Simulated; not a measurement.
# MgNH (triplet): the correlation ladder at distance N1–Mg2 = 1.535 Å, 6-31G, part 2 of 2

Gaussian basis; 6-31G, core rule «outside noble gas», up to 6 orbitals frozen. The steps go on from the part before.

## 9. CISDTQ

File in.yaml:

```yaml
crystal:
  periodic: [false, false, false]
  atoms:
    - {symbol: N, position_ang: [0.000000, 0.000000, 0.174667]}
    - {symbol: Mg, position_ang: [0.000000, 0.000000, -1.360333]}
    - {symbol: H, position_ang: [0.000000, 0.000000, 1.185667]}
basis:
  gaussian: {orbitals: 6-31G}
magnetization: {spin_polarized: false, initial_magnetization: 2}
correlation: {active_space: {ras: {orbitals: [3, 2, 13], electrons: 8, max_holes: 4, max_particles: 4}, fixed_orbitals: true}}
```

Run with:

```bash
dft run in.yaml --threads 1 --pin off --events-out ev --progress --plain --max-ram 2393MiB
```

The log of the run:

```text
Functional definition: HF
  name "HF"
  cite "Fock, Z. Phys. 61, 126 (1930) doi:10.1007/BF01340294"
  parent pbe
  exchange = exact_x
  correlation = 0
301 factors; integrals over basis functions are off by at most 2.4e-4 eV
mean field evaluation 1: about -6923.1412 eV, gradient 2.2e1 eV
mean field evaluation 2: about -6923.1816 eV, gradient 2.2e1 eV
mean field evaluation 4: about -6924.7650 eV, gradient 2.2e0 eV
mean field evaluation 8: about -6924.8015 eV, gradient 5.0e-4 eV
mean field evaluation 16: about -6924.8015 eV, gradient 1.8e-4 eV
mean field -6924.80145775 eV, -254.4817597731 hartree, gradient 2.2e-6 eV, S^2 2.000000; 2 other end points of the search recorded, 0 dependent functions left out
reference -6924.80145775 eV, -254.4817597731 hartree; 11, 9 occupied and 13, 15 virtual orbitals, 301 factors
state -6927.61162377 eV, -254.5850314697 hartree
Total energy: -6927.61162377 eV, -254.5850314697 hartree
```

It took 3 s on 1 thread of Arm Neoverse V2, shared host.

From the report: 274,840 determinants.

## 10. CCSDTQ on ROHF

Edit in.yaml of step 9 so:

```diff
@@ -9,2 +9,2 @@
 magnetization: {spin_polarized: false, initial_magnetization: 2}
-correlation: {active_space: {ras: {orbitals: [3, 2, 13], electrons: 8, max_holes: 4, max_particles: 4}, fixed_orbitals: true}}
+correlation: {method: ccsdtq, electrons: outside_noble_gas}
```

Launched as before.

The log of the run, cut to the lines that bear on the results:

```text
Functional definition: HF
  name "HF"
  cite "Fock, Z. Phys. 61, 126 (1930) doi:10.1007/BF01340294"
  parent pbe
[...]
506 factors; integrals over basis functions are off by at most 8.7e-8 eV
[...]
mean field -6924.80158692 eV, -254.4817645203 hartree, gradient 2.2e-6 eV, S^2 2.000000; 3 other end points of the search recorded, 0 dependent functions left out
determinant -6924.80158692 eV, -254.4817645203 hartree, with singles and doubles -6927.55584736 eV, -254.5829817246 hartree
determinant -6921.52432464 eV, -254.3613273529 hartree, with singles and doubles -6924.39570103 eV, -254.4668484890 hartree
6 core orbitals not correlated: weight in the atoms' cores, before any rotation towards them, 0.998 or more for the frozen orbitals, at most 0.001 for the correlated occupied ones
reference -6924.80158692 eV, -254.4817645203 hartree; 5, 3 occupied and 13, 15 virtual orbitals, 506 factors
second order -2.39223466 eV of doubles, -0.01658570 eV of singles
cycle   1  -2.59955906 eV  change   -1.9e-1 eV  update   5.8e-2
[...]
cycle  20  -2.81400140 eV  change    1.0e-7 eV  update   9.8e-7
Total energy: -6927.61558832 eV, -254.5851771643 hartree
```

Wall time 19 s (1 thread of Arm Neoverse V2, shared host).

From the report: correlation -2.8140 eV; T1 0.021; largest double amplitude 0.05.

## 11. CCSDTQ on UHF

Edit in.yaml of step 10 so:

```diff
@@ -8,3 +8,3 @@
   gaussian: {orbitals: 6-31G}
-magnetization: {spin_polarized: false, initial_magnetization: 2}
+magnetization: {spin_polarized: true, initial_magnetization: 2}
 correlation: {method: ccsdtq, electrons: outside_noble_gas}
```

The command is unchanged.

The log of the run, cut to the lines that bear on the results:

```text
Functional definition: HF
  name "HF"
  cite "Fock, Z. Phys. 61, 126 (1930) doi:10.1007/BF01340294"
  parent pbe
[...]
506 factors; integrals over basis functions are off by at most 8.7e-8 eV
[...]
mean field -6924.83489636 eV, -254.4829886197 hartree, gradient 4.4e-6 eV, S^2 2.004152; 4 other end points of the search recorded, 0 dependent functions left out
determinant -6924.83489636 eV, -254.4829886197 hartree, with singles and doubles -6927.55648272 eV, -254.5830050735 hartree
determinant -6921.65714448 eV, -254.3662083918 hartree, with singles and doubles -6924.39801188 eV, -254.4669334110 hartree
6 core orbitals not correlated: weight in the atoms' cores, before any rotation towards them, 0.998 or more for the frozen orbitals, at most 0.001 for the correlated occupied ones
reference -6924.83489636 eV, -254.4829886197 hartree; 5, 3 occupied and 13, 15 virtual orbitals, 506 factors
second order -2.38454450 eV of doubles, -0.00000000 eV of singles
cycle   1  -2.56945802 eV  change   -1.8e-1 eV  update   5.7e-2
[...]
cycle  20  -2.78126530 eV  change    1.1e-7 eV  update   9.3e-7
Total energy: -6927.61616167 eV, -254.5851982345 hartree
```

Wall time 19 s (1 thread of Arm Neoverse V2, shared host).

From the report: ⟨S²⟩ of the determinant 2.004 (pure triplet: 2.00); correlation -2.7813 eV; T1 0.019; largest double amplitude 0.05.

## 12. CASSCF and MRCISD+Q, 4 electrons in 4 orbitals

Edit in.yaml of step 11 so:

```diff
@@ -8,3 +8,3 @@
   gaussian: {orbitals: 6-31G}
-magnetization: {spin_polarized: true, initial_magnetization: 2}
-correlation: {method: ccsdtq, electrons: outside_noble_gas}
+magnetization: {spin_polarized: false, initial_magnetization: 2}
+correlation: {method: fic_mrcisd_q, electrons: outside_noble_gas, active_space: {window: {electrons: 4, orbitals: 4}}}
```

The command is unchanged.

The log of the run, cut to the lines that bear on the results:

```text
Functional definition: HF
  name "HF"
  cite "Fock, Z. Phys. 61, 126 (1930) doi:10.1007/BF01340294"
  parent pbe
[...]
301 factors; integrals over basis functions are off by at most 2.4e-4 eV
[...]
mean field -6924.80145775 eV, -254.4817597731 hartree, gradient 2.2e-6 eV, S^2 2.000000; 2 other end points of the search recorded, 0 dependent functions left out
reference -6924.80145775 eV, -254.4817597731 hartree; 11, 9 occupied and 13, 15 virtual orbitals, 301 factors
state -6925.34290292 eV, -254.5016575163 hartree
contracted CI cycle   1: correlation 0.00000000 eV, 0.0000000000 hartree, residual 1.24e1 eV
contracted CI cycle   2: correlation -2.02325398 eV, -0.0743532123 hartree, residual 2.37e0 eV
contracted CI cycle   3: correlation -2.13687614 eV, -0.0785287496 hartree, residual 8.02e-1 eV
contracted CI cycle   4: correlation -2.15145998 eV, -0.0790646961 hartree, residual 2.58e-1 eV
contracted CI cycle   5: correlation -2.15281646 eV, -0.0791145457 hartree, residual 8.58e-2 eV
contracted CI cycle   6: correlation -2.15295879 eV, -0.0791197763 hartree, residual 2.45e-2 eV
contracted CI cycle   7: correlation -2.15297026 eV, -0.0791201976 hartree, residual 7.59e-3 eV
contracted CI cycle   8: correlation -2.15297144 eV, -0.0791202409 hartree, residual 2.50e-3 eV
contracted CI cycle   9: correlation -2.15297156 eV, -0.0791202454 hartree, residual 7.86e-4 eV
state -6925.34290292 eV, -254.5016575163 hartree; corrected -6927.58788383 eV, -254.5841590430 hartree
Total energy: -6927.58788383 eV, -254.5841590430 hartree
```

It took 0.54 s on 1 thread of Arm Neoverse V2, shared host.

From the report: 18 determinants; active occupations 1.98, 1.00, 1.00, 0.02.

## 13. CASSCF and NEVPT2, 4 electrons in 4 orbitals

Edit in.yaml of step 12 so:

```diff
@@ -9,2 +9,2 @@
 magnetization: {spin_polarized: false, initial_magnetization: 2}
-correlation: {method: fic_mrcisd_q, electrons: outside_noble_gas, active_space: {window: {electrons: 4, orbitals: 4}}}
+correlation: {method: sc_nevpt2, electrons: outside_noble_gas, active_space: {window: {electrons: 4, orbitals: 4}}}
```

The command is unchanged.

The log of the run:

```text
Functional definition: HF
  name "HF"
  cite "Fock, Z. Phys. 61, 126 (1930) doi:10.1007/BF01340294"
  parent pbe
  exchange = exact_x
  correlation = 0
301 factors; integrals over basis functions are off by at most 2.4e-4 eV
mean field evaluation 1: about -6923.1412 eV, gradient 2.2e1 eV
mean field evaluation 2: about -6923.1816 eV, gradient 2.2e1 eV
mean field evaluation 4: about -6924.7650 eV, gradient 2.2e0 eV
mean field evaluation 8: about -6924.8015 eV, gradient 5.0e-4 eV
mean field evaluation 16: about -6924.8015 eV, gradient 1.8e-4 eV
mean field -6924.80145775 eV, -254.4817597731 hartree, gradient 2.2e-6 eV, S^2 2.000000; 2 other end points of the search recorded, 0 dependent functions left out
reference -6924.80145775 eV, -254.4817597731 hartree; 11, 9 occupied and 13, 15 virtual orbitals, 301 factors
state -6925.34290292 eV, -254.5016575163 hartree
state -6925.34290292 eV, -254.5016575163 hartree; corrected -6927.28572235 eV, -254.5730548136 hartree
Total energy: -6927.28572235 eV, -254.5730548136 hartree
```

It took 0.3 s on 1 thread of Arm Neoverse V2, shared host.

From the report: 18 determinants; active occupations 1.98, 1.00, 1.00, 0.02.

## 14. Full CI

Edit in.yaml of step 13 so:

```diff
@@ -9,2 +9,2 @@
 magnetization: {spin_polarized: false, initial_magnetization: 2}
-correlation: {method: sc_nevpt2, electrons: outside_noble_gas, active_space: {window: {electrons: 4, orbitals: 4}}}
+correlation: {method: fci, electrons: outside_noble_gas}
```

The command is unchanged.

The log of the run:

```text
Functional definition: HF
  name "HF"
  cite "Fock, Z. Phys. 61, 126 (1930) doi:10.1007/BF01340294"
  parent pbe
  exchange = exact_x
  correlation = 0
506 factors; integrals over basis functions are off by at most 8.7e-8 eV
mean field evaluation 1: about -6923.1412 eV, gradient 2.2e1 eV
mean field evaluation 2: about -6923.1817 eV, gradient 2.2e1 eV
mean field evaluation 4: about -6924.7652 eV, gradient 2.2e0 eV
mean field evaluation 8: about -6924.8016 eV, gradient 5.0e-4 eV
mean field evaluation 16: about -6924.8016 eV, gradient 1.8e-4 eV
mean field -6924.80158692 eV, -254.4817645203 hartree, gradient 2.2e-6 eV, S^2 2.000000; 2 other end points of the search recorded, 0 dependent functions left out
mean field evaluation 32: about -6924.1099 eV, gradient 5.9e0 eV
6 core orbitals not correlated: weight in the atoms' cores, before any rotation towards them, 0.999 or more for the frozen orbitals, at most 0.001 for the correlated occupied ones
reference -6924.80158692 eV, -254.4817645203 hartree; 5, 3 occupied and 13, 15 virtual orbitals, 506 factors
state -6927.61552327 eV, -254.5851747737 hartree
Total energy: -6927.61552327 eV, -254.5851747737 hartree
```

It took 13 s on 1 thread of Arm Neoverse V2, shared host; peak memory 0.29 GiB.

From the report: 2,340,800 determinants, symmetry B2.

## 15. Natural occupations

Natural occupations of the FCI state about the gap (report; correlated orbitals 1 to 10): 1.981, 1.967, 1.962, 0.996, 0.991, 0.032, 0.027, 0.016, 0.013, 0.005. The count of effectively unpaired electrons, Σ n²(2 − n)², is 2.02; a single determinant of this spin has 2.

## 16. All levels against the top one

The yardstick is full CI for this spin, exact in this basis with these frozen cores. Rows without a time are mean-field rows or come out of runs for another level: lower rungs of the coupled-cluster runs, CASSCF and MRCISD of the multireference runs, or the Hartree-Fock search. The times of RCCSD(T), UCCSD(T) include forces.

Differences are taken before rounding.

```csv
method,energy from the lowest ROHF (kcal/mol),from FCI (kcal/mol),time
ROHF,0.00,+64.89,
UHF,-0.77,+64.13,
RMP2,-55.55,+9.35,
UMP2,-55.76,+9.14,
RCCSD,-63.55,+1.34,
UCCSD,-63.57,+1.33,
RCCSD(T),-64.53,+0.37,0.75 s
UCCSD(T),-64.54,+0.36,0.69 s
BCCD(T),-64.51,+0.38,0.54 s
RCCSDT,-64.74,+0.15,
UCCSDT,-64.75,+0.14,
RCCSDT(Q),-64.89,0.00,2.5 s
UCCSDT(Q),-64.92,-0.02,2.4 s
RCCSDTQ,-64.90,0.00,19 s
UCCSDTQ,-64.91,-0.01,19 s
CASSCF pair,-12.49,+52.41,
NEVPT2 pair,-57.29,+7.61,0.3 s
MRCISD pair,-62.13,+2.76,
MRCISD+Q pair,-64.26,+0.64,0.54 s
FCI,-64.89,0,13 s
```

Among the levels timed on like hardware and quicker than the yardstick, those that no quicker one beats, quickest first: NEVPT2 pair (0.3 s, +7.61 kcal/mol); BCCD(T) (0.54 s, +0.38 kcal/mol); UCCSD(T) (0.69 s, +0.36 kcal/mol); UCCSDT(Q) (2.4 s, -0.02 kcal/mol); RCCSDT(Q) (2.5 s, 0.00 kcal/mol). Runs this short are mostly start-up, so their order is noise.

Not comparable, so not listed: CISD as a restricted active space (open shells left free, so some higher excitations enter); CISDTQ (they don't share determinant, frozen orbitals or solution with the rows shown, or repeat one).

## 17. What came out

What follows sums up all 2 parts.

| quantity | value |
| --- | --- |
| FCI from the ROHF energy | -2.8141 eV |
| RMP2 from FCI | +9.35 kcal/mol |
| UMP2 from FCI | +9.14 kcal/mol |
| RCCSD from FCI | +1.34 kcal/mol |
| RCCSD(T) from FCI | +0.37 kcal/mol |
| UCCSD(T) from FCI | +0.36 kcal/mol |
| RCCSDT(Q) from FCI | 0.00 kcal/mol |
| UCCSDT(Q) from FCI | -0.02 kcal/mol |
| NEVPT2 pair from FCI | +7.61 kcal/mol |
| MRCISD+Q pair from FCI | +0.64 kcal/mol |
| levels within 1 kcal/mol (43 meV) | RCCSD(T), UCCSD(T), BCCD(T), RCCSDT, UCCSDT, RCCSDT(Q), UCCSDT(Q), RCCSDTQ, UCCSDTQ, MRCISD+Q pair |
| T1 diagnostic | 0.021 |
| effectively unpaired electrons | 2.02 |

RCCSD(T) lands +0.37 kcal/mol from the yardstick (0.6 % of the correlation energy). One determinant dominates. Of the multireference levels listed MRCISD+Q pair comes nearest in total energy (+0.64 kcal/mol), which doesn't show that its space is the better one. These misses are within one basis, not against nature; the frozen cores of restricted and unrestricted runs differ, which can shift their rows.

Levels on UHF freeze UHF's core orbitals, full CI those of ROHF, so the U rows can settle a little off it for that reason alone.
